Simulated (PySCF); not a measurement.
**isobutyric acid (C4H8O2): NMR shifts**

What NMR shifts should isobutyric acid (C4H8O2) (`CC(C)C(=O)O`) show?

Programs: PySCF 2.14.0, with density-fitted response routines of our own. Each step states its level of theory. These are calculated values for one molecule in the gas phase, unless marked as measured. Atoms are numbered from 0 throughout.

## Step 1: The starting structure

14 atoms, charge 0, multiplicity 1; geometry from: GFN2-xTB.

Bonds of the start (Å): C0–C1 1.53, C1–C2 1.53, C1–C3 1.51, C3–O4 1.20, C3–O5 1.34, C0–H6 1.09, C0–H7 1.09, C0–H8 1.09, C1–H9 1.09, C2–H10 1.09, C2–H11 1.09, C2–H12 1.09, O5–H13 0.97.

## Step 2: NMR shieldings: PBE0/pcSseg-1

Job settings and geometry (Å):

```
{"job": {"kind": "nmr", "xc": "PBE0", "basis": "pcSseg-1"}, "charge": 0, "multiplicity": 1}
C     -1.482376     0.534518     0.137257
C     -0.142395     0.031903    -0.390323
C      0.041958    -1.461891    -0.100063
C      0.996729     0.767561     0.281873
O      1.012804     1.156012     1.417861
O      2.043361     0.918757    -0.542765
H     -2.296496    -0.048811    -0.284910
H     -1.629604     1.579640    -0.123991
H     -1.507816     0.446012     1.220369
H     -0.062793     0.199334    -1.467858
H      0.996604    -1.814135    -0.484221
H     -0.754610    -2.030179    -0.573809
H      0.007940    -1.639368     0.972483
H      2.776017     1.360174    -0.084070
```

Level: GIAO PBE0/pcSseg-1 NMR shielding, non-relativistic, gas phase.

Predict these results of the whole session: 13C shifts against TMS (PBE0/pcSseg-1, means over atoms taken as alike); 1H shifts against TMS (PBE0/pcSseg-1, means over atoms taken as alike); 17O shifts against H2O (PBE0/pcSseg-1).

**Answer**, as computed:

| quantity | value |
| --- | --- |
| 13C shifts against TMS (PBE0/pcSseg-1, means over atoms taken as alike) | 182.5, 36.4, 21.7 ppm |
| 1H shifts against TMS (PBE0/pcSseg-1, means over atoms taken as alike) | 5.97, 2.56, 1.25 ppm |
| 17O shifts against H2O (PBE0/pcSseg-1) | 419.5, 211.1 ppm |
| measured, and computed on the same scale | C1 δ 34.1, 36.4; C0 δ 18.8, 21.7; H9 δ 2.56, 2.56; H6 δ 1.21, 1.25 ppm |

In words: At PBE0/pcSseg-1: The widest tensor belongs to O4: span 613 ppm, with a paramagnetic part of -486 ppm. Against the measured 13C shifts the unscaled results are off by 2.6 ppm on average (signed mean +2.6, 2 signals). 2 measured 1H shifts can be compared: mean absolute error 0.02 ppm, mean signed error +0.02 ppm. Vibration, temperature and solvent are missing from the calculation, and it holds one conformer, so part of the miss against the measured shifts is not the functional's.

**Sources of the measured values.**

Pretsch, Buehlmann, Badertscher, Structure Determination of Organic Compounds, 4th ed. (2009) reports, for a solution: 13C shift of C1 against TMS 34.1 ppm; 13C shift of C0, C2 against TMS 18.8 ppm; 1H shift of H9 against TMS 2.56 ppm; 1H shift of H6, H7, H8, H10, H11, H12 against TMS 1.21 ppm.

Run time: the PBE0/pcSseg-1 NMR shielding run behind this (14 atoms in its input) needed 9.6 s on one thread (processor not recorded).
